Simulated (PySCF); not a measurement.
# U-wB97M-V/aug-cc-pVDZ (nlc grid 1) run of SiNH3 (SMILES [N][SiH3])

What is the vertical ionisation energy of SiNH3 at U-wB97M-V/aug-cc-pVDZ (nlc grid 1)? 

The results are computed with PySCF 2.14.0.

## (1) Starting point

SiNH3 has 5 atoms, charge 0, and is taken as a triplet. SMILES: `[N][SiH3]`. The shape is that of a GFN2-xTB optimisation.

Bond lengths: N1–Si2 1.655 Å, Si2–H3 1.476 Å, Si2–H4 1.476 Å, Si2–H5 1.476 Å. Angles: N1–Si2–H3 111.3°, N1–Si2–H4 111.1°, N1–Si2–H5 111.1°, H3–Si2–H4 107.7°, H3–Si2–H5 107.7°, H4–Si2–H5 107.7°.

## (2) The energy at U-wB97M-V/aug-cc-pVDZ (nlc grid 1)

input.py

```python
from pyscf import gto, dft

system = gto.M(
    atom='''
N     -2.903810     0.631792     0.906143
Si     0.019351    -0.004422    -0.007219
H      0.122738    -0.591862    -2.731391
H      1.048987    -2.197714     1.374228
H      1.712734     2.162206     0.458240
''',
    verbose=3,
    spin=2,
    basis='aug-cc-pvdz',
    max_memory=1860,
    unit='bohr',
)

mf = dft.UKS(system)
mf.xc = 'wb97m-v'
mf.grids.level = 4
mf.conv_tol = 1e-10
mf.nlcgrids.level = 1
mf.kernel()
if not mf.converged:
    mf = mf.newton().run(mf.mo_coeff, mf.mo_occ)

energy = mf.e_tot
print(f'total energy: {energy:.8f} hartree')
```

Run with:

```console
$ OMP_NUM_THREADS=1 python input.py
```

Log:

```text
WARN: HOMO -0.245438654660574 >= LUMO -0.245516051920149

converged SCF energy = -345.866836687554  <S^2> = 2.0078347  2S+1 = 3.0052186
total energy: -345.86683669 hartree
```

Wall time 56 s (1 thread of Arm Neoverse V1, shared host); peak memory 0.4 GiB.

## (3) The doublet cation, same level

run.py

```python
from pyscf import gto, dft

mol = gto.M(
    atom='''
N       -1.536630       0.334330       0.479510
Si       0.010240      -0.002340      -0.003820
H        0.064950      -0.313200      -1.445390
H        0.555100      -1.162980       0.727210
H        0.906340       1.144190       0.242490
''',
    max_memory=1860,
    basis='aug-cc-pvdz',
    charge=1,
    spin=1,
    verbose=4,
)

myscf = dft.UKS(mol, xc='wb97m-v')
myscf.conv_tol = 1e-10
myscf.grids.level = 4
myscf.nlcgrids.level = 1
myscf.kernel()
if not myscf.converged:
    myscf = myscf.newton().run(myscf.mo_coeff, myscf.mo_occ)

e_tot = myscf.e_tot
print('Final energy', e_tot)
```

Run with:

```console
$ OMP_NUM_THREADS=1 python run.py
```

Log:

```text
PySCF version 2.14.0

[INPUT] num. atoms = 5
[INPUT] num. electrons = 23
[INPUT] charge = 1
[INPUT] spin (= nelec alpha-beta = 2S) = 1
[INPUT] symmetry False subgroup None
[INPUT] Mole.unit = angstrom
[INPUT] Symbol           X                Y                Z      unit          X                Y                Z       unit  Magmom
[INPUT]  1 N     -1.536630000000   0.334330000000   0.479510000000 AA   -2.903809854790   0.631792135226   0.906142573990 Bohr   0.0
[INPUT]  2 Si     0.010240000000  -0.002340000000  -0.003820000000 AA    0.019350795516  -0.004421959131  -0.007218753796 Bohr   0.0
[INPUT]  3 H      0.064950000000  -0.313200000000  -1.445390000000 AA    0.122737711791  -0.591862222214  -2.731391243185 Bohr   0.0
[INPUT]  4 H      0.555100000000  -1.162980000000   0.727210000000 AA    1.048986971746  -2.197713688347   1.374227735045 Bohr   0.0
[INPUT]  5 H      0.906340000000   1.144190000000   0.242490000000 AA    1.712734375738   2.162205734466   0.458239687946 Bohr   0.0

nuclear repulsion = 51.355040869041
number of shells = 31
number of NR pGTOs = 118
number of NR cGTOs = 77
basis = aug-cc-pvdz
ecp = {}

******** <class 'pyscf.dft.uks.UKS'> ********
method = UKS
initial guess = minao
damping factor = 0
level_shift factor = 0
DIIS = <class 'pyscf.scf.diis.CDIIS'>
diis_start_cycle = 1
diis_space = 8
diis_damp = 0
SCF conv_tol = 1e-10
SCF conv_tol_grad = None
SCF max_cycles = 50
direct_scf = True
direct_scf_tol = 1e-13
number electrons alpha = 12  beta = 11
XC library pyscf.dft.libxc version 7.0.0
    S. Lehtola, C. Steigemann, M. J.T. Oliveira, and M. A.L. Marques.,  SoftwareX 7, 1–5 (2018)
XC functionals = wb97m-v
radial grids:
    Treutler-Ahlrichs [JCP 102, 346 (1995); DOI:10.1063/1.469408] (M4) radial grids

becke partition: Becke, JCP 88, 2547 (1988); DOI:10.1063/1.454033
pruning grids: <function nwchem_prune>
grids dens level: 4
symmetrized grids: False
atomic radii adjust function: <function treutler_atomic_radii_adjust>
** Following is NLC and NLC Grids **
NLC functional = wb97m-v
radial grids:
    Treutler-Ahlrichs [JCP 102, 346 (1995); DOI:10.1063/1.469408] (M4) radial grids

becke partition: Becke, JCP 88, 2547 (1988); DOI:10.1063/1.454033
pruning grids: <function nwchem_prune>
grids dens level: 1
symmetrized grids: False
atomic radii adjust function: <function treutler_atomic_radii_adjust>
small_rho_cutoff = 0
Set gradient conv threshold to 1e-05
tot grids = 103920
tot grids = 18952
init E= -345.666694906221

[... the frontier-level lines of each cycle are left out ...]



cycle= 1 E= -345.356857948677  delta_E= 0.31  |g|= 0.332  |ddm|= 1.57
cycle= 2 E= -345.346013808724  delta_E= 0.0108  |g|= 0.395  |ddm|= 0.599
cycle= 3 E= -345.429848519355  delta_E= -0.0838  |g|= 0.0792  |ddm|= 0.358
cycle= 4 E= -345.434009532868  delta_E= -0.00416  |g|= 0.0135  |ddm|= 0.124
cycle= 5 E= -345.434499898229  delta_E= -0.00049  |g|= 0.00706  |ddm|= 0.0349
cycle= 6 E= -345.434784002277  delta_E= -0.000284  |g|= 0.00576  |ddm|= 0.0235
cycle= 7 E= -345.435122185374  delta_E= -0.000338  |g|= 0.00552  |ddm|= 0.0283
cycle= 8 E= -345.43556271223  delta_E= -0.000441  |g|= 0.00514  |ddm|= 0.037
cycle= 9 E= -345.43635117805  delta_E= -0.000788  |g|= 0.00652  |ddm|= 0.0823
cycle= 10 E= -345.436721761089  delta_E= -0.000371  |g|= 0.00195  |ddm|= 0.0718
[... cycles 11 to 34 left out ...]
cycle= 35 E= -345.43674045813  delta_E= 2.62e-09  |g|= 8.22e-06  |ddm|= 0.000359
cycle= 36 E= -345.436740455885  delta_E= 2.24e-09  |g|= 7.46e-06  |ddm|= 0.000353
cycle= 37 E= -345.436740450314  delta_E= 5.57e-09  |g|= 5.17e-06  |ddm|= 0.00118
cycle= 38 E= -345.436740450658  delta_E= -3.44e-10  |g|= 3.97e-06  |ddm|= 0.000767
cycle= 39 E= -345.436740451762  delta_E= -1.1e-09  |g|= 3.2e-06  |ddm|= 0.000365
cycle= 40 E= -345.436740452362  delta_E= -6e-10  |g|= 2.65e-06  |ddm|= 0.000118
cycle= 41 E= -345.436740452546  delta_E= -1.84e-10  |g|= 2.28e-06  |ddm|= 7.36e-05
cycle= 42 E= -345.436740452404  delta_E= 1.42e-10  |g|= 1.72e-06  |ddm|= 0.000194
cycle= 43 E= -345.436740452537  delta_E= -1.33e-10  |g|= 1.07e-06  |ddm|= 0.000165
cycle= 44 E= -345.436740452447  delta_E= 8.96e-11  |g|= 6.24e-07  |ddm|= 0.000189
Extra cycle  E= -345.43674045245  delta_E= -2.79e-12  |g|= 4.88e-07  |ddm|= 1.46e-06
converged SCF energy = -345.43674045245  <S^2> = 0.96057723  2S+1 = 2.2005247
Final energy -345.4367404524501
```

It took 3.2 min on 1 thread of Arm Neoverse V1, shared host; peak memory 0.41 GiB.

## (4) Results

At U-wB97M-V/aug-cc-pVDZ (nlc grid 1):

| quantity | value |
| --- | --- |
| triplet SiNH3: total energy | -345.86684 Eh |
| triplet SiNH3: dipole moment | 1.50 D |
| triplet SiNH3: HOMO energy (highest over α and β) | -11.25 eV |
| triplet SiNH3: LUMO energy (lowest over α and β) | -1.43 eV |
| triplet SiNH3: ⟨S²⟩ | 2.008 |
| doublet cation: total energy | -345.43674 Eh |
| doublet cation: HOMO energy (highest over α and β) | -18.48 eV |
| doublet cation: LUMO energy (lowest over α and β) | -12.17 eV |
| doublet cation: ⟨S²⟩ | 0.961 |
| vertical ionisation energy (to the doublet cation) | 11.704 eV |

In words: The vertical ionisation energy comes to 11.70 eV (1129 kJ/mol). ⟨S²⟩ (doublet cation) is 0.96 where a pure doublet has 0.75: the reference is spin-contaminated. Mulliken charges (doublet cation) run from -0.04 on N1 to +0.34 on H5; in a basis this large or diffuse they mean little.
